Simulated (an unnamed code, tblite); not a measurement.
# The cluster CoCl₂: rung by rung, part 2 of 2

How do method and basis change the picture of the cluster CoCl₂ (doublet)?

unnamed code, Gaussian basis; as each input shows. The steps go on from the part before.

### 17 PBE-D4/def2-TZVPD

in.yaml

```yaml
crystal:
  periodic: [false, false, false]
  atoms:
    - {symbol: Co, position_ang: [0.000728, -0.002986, 0.002845]}
    - {symbol: Cl, position_ang: [1.938270, -0.213039, -0.722032]}
    - {symbol: Cl, position_ang: [-1.938998, 0.216015, 0.719187]}
basis:
  gaussian: {orbitals: def2-TZVPD, initial_orbitals: start.molden}
magnetization: {spin_polarized: true, initial_magnetization: 1}
hamiltonian: {xc: pbe, dispersion: d4}
scf: {omitted_lower_state_checks: [starts]}
output: {orbitals: {seedname: orbitals}}
```

Run with:

```
$ dft run in.yaml --threads 4 --pin off --events-out ev --progress --plain --max-ram 3916MiB
```

Standard output:

```text
Functional definition: PBE
  name "PBE"
  cite "Perdew, Burke & Ernzerhof, Phys. Rev. Lett. 77, 3865 (1996) doi:10.1103/PhysRevLett.77.3865"
  parent pbe
  parameter kappa = 0.804
  parameter beta = 0.06672455060314922
  exchange = pbe_x(kappa = kappa, mu = beta*pi^2/3)
  correlation = pbe_c(beta = beta)
these checks for a lower state are left out or cut short: starts
1023 factors; their error is unknown
mean field evaluation 1: about -62658.6112 eV, gradient 1.2e1 eV
mean field evaluation 2: about -62658.9952 eV, gradient 8.0e-1 eV
mean field evaluation 4: about -62658.9839 eV, gradient 3.4e-2 eV
mean field evaluation 8: about -62658.9839 eV, gradient 1.9e-5 eV
mean field evaluation 16: about -62658.9924 eV, gradient 5.9e-2 eV
mean field evaluation 32: about -62658.9946 eV, gradient 6.2e-6 eV
mean field -62658.99457112 eV, -2302.6755786969 hartree, gradient 6.2e-6 eV, S^2 1.660154; 1 other end points of the search recorded, 0 dependent functions left out
reference -62658.99463307 eV, -2302.6755809732 hartree; 31, 30 occupied and 109, 110 virtual orbitals, 1023 factors
Total energy: -62659.06317371 eV, -2302.6780997954 hartree
Checks for a lower state left out: starts
```

Run time: 20 s. Hardware: 4 threads of Arm Neoverse V1, shared host.

From the report: HOMO -6.66 eV, LUMO -6.57 eV (over both spins); ⟨S²⟩ 1.660 (pure: 0.75); the next solution that the search met lies 0.011 eV higher. Doubts: spin contamination.

### 18 r2SCAN-D4/def2-TZVPD

in.yaml: that of step 17 with these lines changed.

```diff
@@ -9,3 +9,3 @@
 magnetization: {spin_polarized: true, initial_magnetization: 1}
-hamiltonian: {xc: pbe, dispersion: d4}
+hamiltonian: {xc: r2scan, dispersion: d4}
 scf: {omitted_lower_state_checks: [starts]}
```

Same command.

Standard output, cut to the lines that bear on the results:

```text
Functional definition: r2SCAN
  name "r2SCAN"
  cite "Furness, Kaplan, Ning, Perdew & Sun, J. Phys. Chem. Lett. 11, 8208 (2020) doi:10.1021/acs.jpclett.0c02405"
  cite "Furness, Kaplan, Ning, Perdew & Sun, J. Phys. Chem. Lett. 11, 9248 (2020) doi:10.1021/acs.jpclett.0c03077"
  parent r2scan
[...]
1023 factors; their error is unknown
[...]
mean field -62673.58440303 eV, -2303.2117451301 hartree, gradient 1.3e-6 eV, S^2 1.755386; 1 other end points of the search recorded, 0 dependent functions left out
reference -62673.58443219 eV, -2303.2117462015 hartree; 31, 30 occupied and 109, 110 virtual orbitals, 1023 factors
Total energy: -62673.59943696 eV, -2303.2122976169 hartree
Checks for a lower state left out: starts
```

Run time: 57 s. Hardware: 4 threads of Arm Neoverse V1, shared host.

HOMO -7.13 eV, LUMO -6.48 eV (over both spins); ⟨S²⟩ 1.755 (pure: 0.75). Doubts: spin contamination.

### 19 CCSD(T)/def2-TZVPP

in.yaml

```yaml
crystal:
  periodic: [false, false, false]
  atoms:
    - {symbol: Co, position_ang: [0.000728, -0.002986, 0.002845]}
    - {symbol: Cl, position_ang: [1.938270, -0.213039, -0.722032]}
    - {symbol: Cl, position_ang: [-1.938998, 0.216015, 0.719187]}
basis:
  gaussian: {orbitals: def2-TZVPP, initial_orbitals: start.molden}
magnetization: {spin_polarized: true, initial_magnetization: 1}
correlation: {method: ccsd_t}
scf: {omitted_lower_state_checks: [starts, cluster_reference]}
output: {orbitals: {seedname: orbitals}}
```

Same command.

Standard output, cut to the lines that bear on the results:

```text
Functional definition: HF
  name "HF"
  cite "Fock, Z. Phys. 61, 126 (1930) doi:10.1007/BF01340294"
  parent pbe
[...]
953 factors; integrals over basis functions are off by at most 1.3e-3 eV
[...]
mean field -62599.86333560 eV, -2300.5025458720 hartree, gradient 8.0e-6 eV, S^2 1.760108; 1 other end points of the search recorded, 0 dependent functions left out
15 core orbitals not correlated: weight in the atoms' cores, before any rotation towards them, 1.000 or more for the frozen orbitals, at most 0.000 for the correlated occupied ones
reference -62599.86333560 eV, -2300.5025458720 hartree; 16, 15 occupied and 117, 118 virtual orbitals, 953 factors
second order -26.49614182 eV of doubles, -0.00000000 eV of singles
cycle   1  -25.98764294 eV  change    5.1e-1 eV  update   1.4e-1
[...]
cycle  23  -27.15091293 eV  change    3.5e-6 eV  update   5.2e-6
perturbative correction -1.12385022 eV, -0.0413007338 hartree
WARN: the results are in doubt because among natural orbitals the method converges to other amplitudes
Total energy: -62628.13809875 eV, -2301.5416242523 hartree
In doubt: among natural orbitals the method converges to other amplitudes
Checks for a lower state left out: starts, cluster_reference
```

Wall time 2 min (4 threads of Arm Neoverse V1, shared host); peak memory 2.4 GiB.

Hartree-Fock HOMO -12.21 eV, LUMO 0.17 eV (over both spins); ⟨S²⟩ 1.760 (pure: 0.75); T1 0.031; the next solution that the search met lies 0.208 eV higher. Doubts: state flagged by the program, spin contamination.

### 20 MP2/def2-TZVP

in.yaml

```yaml
crystal:
  periodic: [false, false, false]
  atoms:
    - {symbol: Co, position_ang: [0.000728, -0.002986, 0.002845]}
    - {symbol: Cl, position_ang: [1.938270, -0.213039, -0.722032]}
    - {symbol: Cl, position_ang: [-1.938998, 0.216015, 0.719187]}
basis:
  gaussian: {orbitals: def2-TZVP, initial_orbitals: start.molden}
magnetization: {spin_polarized: true, initial_magnetization: 1}
correlation: {method: mp2}
scf: {omitted_lower_state_checks: [starts]}
output: {orbitals: {seedname: orbitals}}
```

The command is unchanged.

Standard output, cut to the lines that bear on the results:

```text
Functional definition: HF
  name "HF"
  cite "Fock, Z. Phys. 61, 126 (1930) doi:10.1007/BF01340294"
  parent pbe
[...]
863 factors; integrals over basis functions are off by at most 9.3e-4 eV
[...]
mean field -62599.67817580 eV, -2300.4957413749 hartree, gradient 2.5e-6 eV, S^2 1.759229; 1 other end points of the search recorded, 0 dependent functions left out
15 core orbitals not correlated: weight in the atoms' cores, before any rotation towards them, 1.000 or more for the frozen orbitals, at most 0.000 for the correlated occupied ones
reference -62599.67817580 eV, -2300.4957413749 hartree; 16, 15 occupied and 88, 89 virtual orbitals, 863 factors
second order -23.01409210 eV of doubles, -0.00000000 eV of singles
Total energy: -62622.69226791 eV, -2301.3414936602 hartree
Checks for a lower state left out: starts
```

Wall time 7.5 s (4 threads of Arm Neoverse V1, shared host).

Report: Hartree-Fock HOMO -12.20 eV, LUMO 0.14 eV (over both spins); ⟨S²⟩ 1.759 (pure: 0.75); the next solution that the search met lies 0.207 eV higher. Doubts: spin contamination.

### 21 RPA/def2-TZVP

in.yaml: that of step 20 with these lines changed.

```diff
@@ -9,4 +9,4 @@
 magnetization: {spin_polarized: true, initial_magnetization: 1}
-correlation: {method: mp2}
+hamiltonian: {xc: pbe}
+correlation: {method: rpa}
 scf: {omitted_lower_state_checks: [starts]}
-output: {orbitals: {seedname: orbitals}}
```

Same command.

Standard output, cut to the lines that bear on the results:

```text
Functional definition: PBE
  name "PBE"
  cite "Perdew, Burke & Ernzerhof, Phys. Rev. Lett. 77, 3865 (1996) doi:10.1103/PhysRevLett.77.3865"
  parent pbe
[...]
863 factors; integrals over basis functions are off by at most 9.3e-4 eV
[...]
mean field -62658.92648739 eV, -2302.6730766658 hartree, gradient 2.0e-8 eV, S^2 1.656420; 1 other end points of the search recorded, 0 dependent functions left out
15 core orbitals not correlated: weight in the atoms' cores, before any rotation towards them, 1.000 or more for the frozen orbitals, at most 0.000 for the correlated occupied ones
reference -62594.77601825 eV, -2300.3155904075 hartree; 16, 15 occupied and 88, 89 virtual orbitals, 863 factors
Total energy: -62633.38383903 eV, -2301.7344016519 hartree
Checks for a lower state left out: starts
```

It took 22 s on 4 threads of Arm Neoverse V1, shared host.

From the report: ⟨S²⟩ 1.656 (pure: 0.75); the next solution that the search met lies 0.013 eV higher. Doubts: spin contamination.

### 22 Comparison

```tsv
level	functions	HOMO (eV)	LUMO (eV)	gap (eV)	⟨S²⟩	time
HF/STO-3G	36	-6.21	2.56	8.77	2.364	3.3 s
HF/6-31G	55	-12.33	-0.42	11.91	1.754	2.7 s
PBE-D4/def2-SVP	67	-6.25	-6.02	0.23	1.696	6.5 s
PBE-D4/def2-TZVP	119	-6.59	-6.49	0.10	1.656	20 s
PBE-D4/def2-TZVPD	140	-6.66	-6.57	0.09	1.660	20 s
revPBE-D4/def2-TZVP	119	-6.46	-6.41	0.05	1.692	13 s
BLYP-D4/def2-TZVP	119	-6.54	-6.31	0.23	1.635	14 s
r2SCAN-D4/def2-TZVP	119	-7.09	-6.43	0.65	1.755	39 s
r2SCAN-D4/def2-TZVPD	140	-7.13	-6.48	0.65	1.755	57 s
B3LYP-D4/6-31G	55	-8.62	-5.27	3.35	1.752	20 s
PBE0-D4/def2-SVP	67	-8.65	-4.93	3.72	1.754	8.5 s
PBE0-D4/def2-TZVP	119	-8.91	-5.27	3.63	1.757	1.7 min
PBE0-D4/def2-TZVPD	140	-8.96	-5.33	3.63	1.757	23 s
HSE06-D4/def2-TZVP	119	-8.48	-5.66	2.82	1.756	18 s
ωB97X-V/def2-TZVP	119	-11.24	-3.02	8.23	1.717	99 s
```

The pieces so far (eV):

```tsv
basis	HF	MP2 correlation	CCSD correlation	(T)	total
def2-TZVPP	-62599.8633	-26.4961	-27.1509	-1.1239	-62628.1381
def2-TZVP	-62599.6782	-23.0141			-62622.6923 (MP2)
```

### 23 Binding energy

Free atoms were run apart at each level; binding is atoms less cluster, divided by the number of atoms, without zero-point or spin-orbit terms.

```tsv
level	binding an atom (eV)
HF/6-31G†	1.048
HF/def2-TZVP†	1.333
HF/def2-TZVPP†	1.373
PBE-D4/def2-SVP†	2.634
PBE-D4/def2-TZVP†	2.491
PBE-D4/def2-TZVPD†	2.496
revPBE-D4/def2-TZVP†	2.361
BLYP-D4/def2-TZVP†	2.364
r2SCAN-D4/def2-TZVP†	2.478
r2SCAN-D4/def2-TZVPD†	2.484
B3LYP-D4/6-31G†	2.093
PBE0-D4/def2-SVP†	2.309
PBE0-D4/def2-TZVP†	2.301
PBE0-D4/def2-TZVPD†	2.308
HSE06-D4/def2-TZVP†	2.303
ωB97X-V/def2-TZVP†	2.332
B2PLYP/def2-TZVP†	2.131
RPA/def2-TZVP†	1.974
MP2/def2-TZVP†	2.095
CCSD/def2-TZVPP†	2.018
CCSD(T)/def2-TZVPP†	2.158
```

† marks a level with a doubtful state (flagged, unstable or spin-contaminated).

### 24 Summary of results

What follows sums up all 2 parts.

| quantity | value |
| --- | --- |
| gap in def2-TZVP, named functionals, smallest and largest | 0.05 eV (revPBE-D4), 8.23 eV (ωB97X-V) |
| correlation energy, CCSD(T)/def2-TZVPP | -28.27 eV |
| correlation energy, MP2/def2-TZVP | -23.01 eV |
| binding an atom, functionals in def2-TZVP | 2.13 (B2PLYP) to 2.49 eV (PBE-D4) |
| ⟨S²⟩ in def2-TZVP, named functionals, smallest and largest | 1.635, 1.757 |
| PBE0 total energy, smallest basis above largest | 14.10 eV (def2-SVP, def2-TZVPD) |

Over the named functionals in def2-TZVP the gap runs from 0.05 eV (revPBE-D4) to 8.23 eV (ωB97X-V); exact exchange widens it. Over the named functionals in def2-TZVP spin contamination reaches 1.01 (PBE0-D4), and every level is far from pure, so all describe a mixture with higher spin. Notes on CCSD(T)/def2-TZVPP: spin contamination, state flagged by the program.

The slowest run with a step of its own, CCSD(T)/def2-TZVPP, took 2 min; the quickest functional in def2-TZVP took 13 s (shared host).
